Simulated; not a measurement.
# SiClO+ (quintet): correlated methods under varied settings

Aim: run SiClO+ (quintet) at one geometry under a spread of methods and options, and see what each costs and gives.

Program: an electronic-structure code, Gaussian basis. Level of theory: the settings change from run to run. These are calculated values, not measurements.

34 further runs of the same task are left out: 8 for a known fault of the program, 1 for a mislabelled method, 9 that didn't finish, 16 set aside as unsound or not needed.

## (1) The geometry

The geometry is a PBE0/def2-TZVP stationary point (not a proven minimum) of the parent state, kept for this charge and spin.

3 atoms, charge 1, spin multiplicity 5.

Atoms are counted from 1 here; the program's logs count them from 0.

Bond lengths: Cl1–Si3 2.238 Å, O2–Si3 1.908 Å. Angles: Cl1–Si3–O2 65.5°.

As a file:

```xyz
3

Cl    0.00000   -0.10465    1.13196
O     0.00000    1.27390   -0.66080
Si    0.00000   -0.59359   -1.05246
```

## (2) BCCD/STO-3G

in.yaml

```yaml
crystal:
  periodic: [false, false, false]
  atoms:
    - {symbol: Cl, position_ang: [0.000000, -0.104654, 1.131961]}
    - {symbol: O, position_ang: [0.000000, 1.273898, -0.660805]}
    - {symbol: Si, position_ang: [0.000000, -0.593591, -1.052463]}
basis:
  gaussian: {orbitals: STO-3G}
total_charge: 1
magnetization: {spin_polarized: false, initial_magnetization: 4}
hamiltonian: {xc: {name: r2SCAN}}
correlation: {method: bccd, electrons: all, diis_vectors: 4}
scf: {lower_state_search: light}
```

On the command line:

```
$ dft run in.yaml --threads 1 --pin off --events-out ev --progress --plain --max-ram 2393MiB
```

The log of the run, shortened:

```text
Functional definition: r2SCAN
  name "r2SCAN"
  cite "Furness, Kaplan, Ning, Perdew & Sun, J. Phys. Chem. Lett. 11, 8208 (2020) doi:10.1021/acs.jpclett.0c02405"
  cite "Furness, Kaplan, Ning, Perdew & Sun, J. Phys. Chem. Lett. 11, 9248 (2020) doi:10.1021/acs.jpclett.0c03077"
  parent r2scan
[...]
264 factors; integrals over basis functions are off by at most 2.2e-5 eV
[...]
mean field -22177.63286915 eV, -815.0129754019 hartree, gradient 1.4e-6 eV, S^2 6.000000; 5 other end points of the search recorded, 0 dependent functions left out
[...]
reference -22140.10740154 eV, -813.6339399026 hartree; 21, 17 occupied and 2, 6 virtual orbitals, 264 factors
second order -2.12342373 eV of doubles, -0.66167536 eV of singles
cycle   1  -2.58672875 eV  change   -2.0e-1 eV  update   9.3e-2
[...]
cycle  20  -2.93012654 eV  change   -1.0e-5 eV  update   2.3e-5
WARN: these amplitudes may be one of several solutions (largest doubles amplitude 0.15, level shift 2.67 eV)
Total energy: -22143.03752808 eV, -813.7416200669 hartree
```

Run time: 13 s. Hardware: 1 thread of Arm Neoverse N1, shared host.

From the report: correlation -2.9301 eV; largest double amplitude 0.15. The report flags that the cluster equations may have other roots.

## (3) HF/def2-SVP

in.yaml

```yaml
crystal:
  periodic: [false, false, false]
  atoms:
    - {symbol: Cl, position_ang: [0.000000, -0.104654, 1.131961]}
    - {symbol: O, position_ang: [0.000000, 1.273898, -0.660805]}
    - {symbol: Si, position_ang: [0.000000, -0.593591, -1.052463]}
basis:
  gaussian: {orbitals: def2-SVP}
total_charge: 1
magnetization: {spin_polarized: false, initial_magnetization: 4}
hamiltonian: {xc: hf}
output: {forces: true, orbitals: {seedname: orbitals}}
```

The command is unchanged.

The log of the run, shortened:

```text
Functional definition: HF
  name "HF"
  cite "Fock, Z. Phys. 61, 126 (1930) doi:10.1007/BF01340294"
  parent pbe
[...]
457 factors; integrals over basis functions are off by at most 9.0e-4 eV
[...]
mean field -22381.25764530 eV, -822.4960479034 hartree, gradient 4.7e-5 eV, S^2 6.000000; 5 other end points of the search recorded, 0 dependent functions left out
[...]
reference -22381.25764530 eV, -822.4960479034 hartree; 21, 17 occupied and 29, 33 virtual orbitals, 457 factors
Total energy: -22381.25764530 eV, -822.4960479034 hartree
Atom 0 at     0.000000    -0.104654     1.131961 Å, force    -0.000000    -2.117483    -1.401695 eV/Å
Atom 1 at     0.000000     1.273898    -0.660805 Å, force     0.000000     1.830429    -1.725974 eV/Å
Atom 2 at     0.000000    -0.593591    -1.052463 Å, force    -0.000000     0.287053     3.127669 eV/Å
Dipole moment:    -0.000000    -0.311618    -1.111501 e Å
```

Wall time 6.5 s (1 thread of Arm Neoverse N1, shared host).

## (4) BCCD on UHF/6-31G

in.yaml

```yaml
crystal:
  periodic: [false, false, false]
  atoms:
    - {symbol: Cl, position_ang: [0.000000, -0.104654, 1.131961]}
    - {symbol: O, position_ang: [0.000000, 1.273898, -0.660805]}
    - {symbol: Si, position_ang: [0.000000, -0.593591, -1.052463]}
basis:
  gaussian: {orbitals: 6-31G, point_charges: [{charge: 0.50, position_ang: [2.514, -0.120, 0.826]}]}
total_charge: 1
magnetization: {spin_polarized: true, initial_magnetization: 4}
correlation: {method: bccd, electrons: all, diis_vectors: 12}
scf: {lower_state_search: full}
output: {forces: true}
```

Same command.

The log of the run, shortened:

```text
Functional definition: HF
  name "HF"
  cite "Fock, Z. Phys. 61, 126 (1930) doi:10.1007/BF01340294"
  parent pbe
[...]
358 factors; integrals over basis functions are off by at most 1.3e-4 eV
[...]
mean field -22385.11081407 eV, -822.6376492440 hartree, gradient 1.5e-6 eV, S^2 6.032848; 17 other end points of the search recorded, 0 dependent functions left out
determinant -22385.11081407 eV, -822.6376492440 hartree, with singles and doubles -22389.76856947 eV, -822.8088185977 hartree
determinant -22383.79944417 eV, -822.5894572891 hartree, with singles and doubles -22387.61037853 eV, -822.7295065437 hartree
determinant -22383.78723711 eV, -822.5890086880 hartree, with singles and doubles -22387.68060957 eV, -822.7320874867 hartree
determinant -22382.84136791 eV, -822.5542486358 hartree, with singles and doubles -22386.89657051 eV, -822.7032745827 hartree
reference -22385.11081407 eV, -822.6376492440 hartree; 21, 17 occupied and 14, 18 virtual orbitals, 358 factors
second order -3.76343654 eV of doubles, -0.00000000 eV of singles
cycle   1  -4.59077587 eV  change    6.7e-2 eV  update   5.6e-2
[...]
cycle  25  -4.62045397 eV  change   -3.6e-8 eV  update   4.2e-7
[...]
Total energy: -22389.73126804 eV, -822.8074477956 hartree
Atom 0 at     0.000000    -0.104654     1.131961 Å, force    -0.004456    -0.831524     1.527555 eV/Å
Atom 1 at     0.000000     1.273898    -0.660805 Å, force    -0.063890     2.166882    -0.963235 eV/Å
Atom 2 at     0.000000    -0.593591    -1.052463 Å, force    -0.400852    -1.375421    -0.901080 eV/Å
Dipole moment:    -0.125628    -0.498142    -0.916603 e Å
```

Wall time 41 s (1 thread of Arm Neoverse N1, shared host).

From the report: ⟨S²⟩ of the determinant 6.033 (pure quintet: 6.00); correlation -4.6205 eV; largest double amplitude 0.10.

## (5) BCCD(T) on UHF/cc-pVDZ

in.yaml

```yaml
crystal:
  periodic: [false, false, false]
  atoms:
    - {symbol: Cl, position_ang: [0.000000, -0.104654, 1.131961]}
    - {symbol: O, position_ang: [0.000000, 1.273898, -0.660805]}
    - {symbol: Si, position_ang: [0.000000, -0.593591, -1.052463]}
basis:
  gaussian: {orbitals: cc-pVDZ}
total_charge: 1
magnetization: {spin_polarized: true, initial_magnetization: 4}
correlation: {method: bccd_t, electrons: outside_noble_gas}
scf: {lower_state_search: light}
output: {forces: true}
```

The command is unchanged.

The log of the run, shortened:

```text
Functional definition: HF
  name "HF"
  cite "Fock, Z. Phys. 61, 126 (1930) doi:10.1007/BF01340294"
  parent pbe
[...]
509 factors; integrals over basis functions are off by at most 9.7e-4 eV
[...]
mean field -22390.18893333 eV, -822.8242666846 hartree, gradient 2.1e-6 eV, S^2 6.038381; 21 other end points of the search recorded, 0 dependent functions left out
determinant -22390.18893333 eV, -822.8242666846 hartree, with singles and doubles -22399.56550753 eV, -823.1688494309 hartree
determinant -22389.29439399 eV, -822.7913929702 hartree, with singles and doubles -22398.10611782 eV, -823.1152178484 hartree
determinant -22389.25231382 eV, -822.7898465526 hartree, with singles and doubles -22398.72363160 eV, -823.1379110613 hartree
determinant -22388.98738456 eV, -822.7801105817 hartree, with singles and doubles -22398.10580777 eV, -823.1152064541 hartree
[...]
11 core orbitals not correlated: weight in the atoms' cores, before any rotation towards them, 1.000 or more for the frozen orbitals, at most 0.000 for the correlated occupied ones
reference -22390.18893333 eV, -822.8242666846 hartree; 10, 6 occupied and 29, 33 virtual orbitals, 509 factors
second order -8.17406460 eV of doubles, -0.00000000 eV of singles
cycle   1  -9.32007606 eV  change    5.6e-2 eV  update   4.8e-2
[...]
cycle  23  -9.35924488 eV  change   -1.6e-7 eV  update   5.7e-7
perturbative correction -0.44470880 eV, -0.0163427471 hartree
[...]
Total energy: -22399.99288702 eV, -823.1845553373 hartree
Atom 0 at     0.000000    -0.104654     1.131961 Å, force    -0.000000    -0.930135    -0.416111 eV/Å
Atom 1 at     0.000000     1.273898    -0.660805 Å, force    -0.000000     0.349142    -0.905825 eV/Å
Atom 2 at     0.000000    -0.593591    -1.052463 Å, force     0.000000     0.580993     1.321936 eV/Å
Dipole moment:    -0.000000    -0.381409    -0.564953 e Å
```

Run time: 59 s. Hardware: 1 thread of Arm Neoverse N1, shared host.

From the report: ⟨S²⟩ of the determinant 6.038 (pure quintet: 6.00); correlation -9.8040 eV; largest double amplitude 0.08.

## (6) NEVPT2(16,10)/cc-pVDZ

in.yaml

```yaml
crystal:
  periodic: [false, false, false]
  atoms:
    - {symbol: Cl, position_ang: [0.000000, -0.104654, 1.131961]}
    - {symbol: O, position_ang: [0.000000, 1.273898, -0.660805]}
    - {symbol: Si, position_ang: [0.000000, -0.593591, -1.052463]}
basis:
  gaussian: {orbitals: cc-pVDZ}
total_charge: 1
magnetization: {spin_polarized: false, initial_magnetization: 4}
correlation: {method: sc_nevpt2, electrons: outside_noble_gas, active_space: {window: {electrons: 16, orbitals: 10}, states: [{multiplicity: 5, weights: [1, 0.5, 1]}], root: 1}}
output: {forces: true}
```

Same command.

The log of the run, shortened:

```text
Functional definition: HF
  name "HF"
  cite "Fock, Z. Phys. 61, 126 (1930) doi:10.1007/BF01340294"
  parent pbe
[...]
949 factors; integrals over basis functions are off by at most 1.7e-7 eV
[...]
mean field -22389.83027009 eV, -822.8110860537 hartree, gradient 1.4e-6 eV, S^2 6.000000; 18 other end points of the search recorded, 0 dependent functions left out
reference -22389.83027009 eV, -822.8110860537 hartree; 21, 17 occupied and 29, 33 virtual orbitals, 949 factors
state -22389.78413625 eV, -822.8093906663 hartree
state -22388.49379478 eV, -822.7619714921 hartree
state -22388.46542826 eV, -822.7609290416 hartree
state -22389.78413625 eV, -822.8093906663 hartree; corrected -22397.81540465 eV, -823.1045343362 hartree
state -22388.49379478 eV, -822.7619714921 hartree; corrected -22395.92939973 eV, -823.0352249337 hartree
state -22388.46542826 eV, -822.7609290416 hartree; corrected -22396.08992141 eV, -823.0411239967 hartree
[...]
Total energy: -22395.92939973 eV, -823.0352249337 hartree
Atom 0 at     0.000000    -0.104654     1.131961 Å, force     0.000000    -0.534133    -0.181428 eV/Å
Atom 1 at     0.000000     1.273898    -0.660805 Å, force     0.000000    -0.384368    -0.657892 eV/Å
Atom 2 at     0.000000    -0.593591    -1.052463 Å, force    -0.000000     0.918500     0.839320 eV/Å
Dipole moment:     0.000000    -0.541608    -0.663498 e Å
```

Run time: 38 s. Hardware: 1 thread of Arm Neoverse N1, shared host.


## (7) BCCD(T) on ROHF/6-31G*

in.yaml

```yaml
crystal:
  periodic: [false, false, false]
  atoms:
    - {symbol: Cl, position_ang: [0.000000, -0.104654, 1.131961]}
    - {symbol: O, position_ang: [0.000000, 1.273898, -0.660805]}
    - {symbol: Si, position_ang: [0.000000, -0.593591, -1.052463]}
basis:
  gaussian: {orbitals: "6-31G*", fitting: {mean_field: def2-universal-jkfit}}
total_charge: 1
magnetization: {spin_polarized: false, initial_magnetization: 4}
correlation: {method: bccd_t, electrons: valence}
accuracy: high
output: {forces: true}
```

The command is unchanged.

The log of the run, shortened:

```text
Functional definition: HF
  name "HF"
  cite "Fock, Z. Phys. 61, 126 (1930) doi:10.1007/BF01340294"
  parent pbe
[...]
333 factors; integrals over basis functions are off by at most 8.1e-2 eV
[...]
mean field -22388.54920742 eV, -822.7640078688 hartree, gradient 2.3e-8 eV, S^2 6.000000; 25 other end points of the search recorded, 0 dependent functions left out
[...]
determinant -22388.54920742 eV, -822.7640078688 hartree, with singles and doubles -22397.98435116 eV, -823.1107430060 hartree
determinant -22387.55321188 eV, -822.7274057081 hartree, with singles and doubles -22396.53903013 eV, -823.0576284379 hartree
determinant -22387.38738453 eV, -822.7213116654 hartree, with singles and doubles -22397.23916873 eV, -823.0833580569 hartree
determinant -22387.20506693 eV, -822.7146116171 hartree, with singles and doubles -22396.45226026 eV, -823.0544397040 hartree
[...]
11 core orbitals not correlated: weight in the atoms' cores, before any rotation towards them, 1.000 or more for the frozen orbitals, at most 0.000 for the correlated occupied ones
reference -22388.54920742 eV, -822.7640078688 hartree; 10, 6 occupied and 32, 36 virtual orbitals, 333 factors
second order -7.91841535 eV of doubles, -0.20742927 eV of singles
cycle   1  -9.37681348 eV  change    5.8e-2 eV  update   6.5e-2
[...]
cycle  39  -9.43992120 eV  change   4.3e-10 eV  update  6.8e-10
perturbative correction -0.44521225 eV, -0.0163612484 hartree
[...]
Total energy: -22398.43434086 eV, -823.1272798226 hartree
Atom 0 at     0.000000    -0.104654     1.131961 Å, force     0.000000    -0.873585    -0.880346 eV/Å
Atom 1 at     0.000000     1.273898    -0.660805 Å, force     0.000000    -0.236153    -0.840882 eV/Å
Atom 2 at     0.000000    -0.593591    -1.052463 Å, force    -0.000000     1.109738     1.721228 eV/Å
Dipole moment:    -0.000000    -0.427322    -0.583690 e Å
```

Wall time 87 s (1 thread of Arm Neoverse N1, shared host).

From the report: correlation -9.8851 eV; largest double amplitude 0.08.

## (8) The runs in one table

 † marks a result that the program doubts.

```tsv
level	correlated	functions	energy (eV)	time
BCCD/STO-3G (on r2SCAN orbitals) †	all	23	-22143.0375	13 s
HF/def2-SVP		50	-22381.2576	6.5 s
BCCD on UHF/6-31G (beside a point charge)	all	35	-22389.7313	41 s
BCCD(T) on UHF/cc-pVDZ	outside noble gas	50	-22399.9929	59 s
NEVPT2(16,10)/cc-pVDZ (excited root 1 of an average)	outside noble gas	50	-22395.9294	38 s
BCCD(T) on ROHF/6-31G*	valence	53	-22398.4343	87 s
```

## (9) What came out

| quantity | value |
| --- | --- |
| runs | 6 |
| quickest | HF/def2-SVP, 6.5 s |
| slowest | BCCD(T) on ROHF/6-31G*, 87 s |

Total energies in different bases, with other cores or another treatment of relativity can't be set against each other. BCCD(T) on ROHF/6-31G* took 13 times as long as HF/def2-SVP; the jobs differ in more than the method.
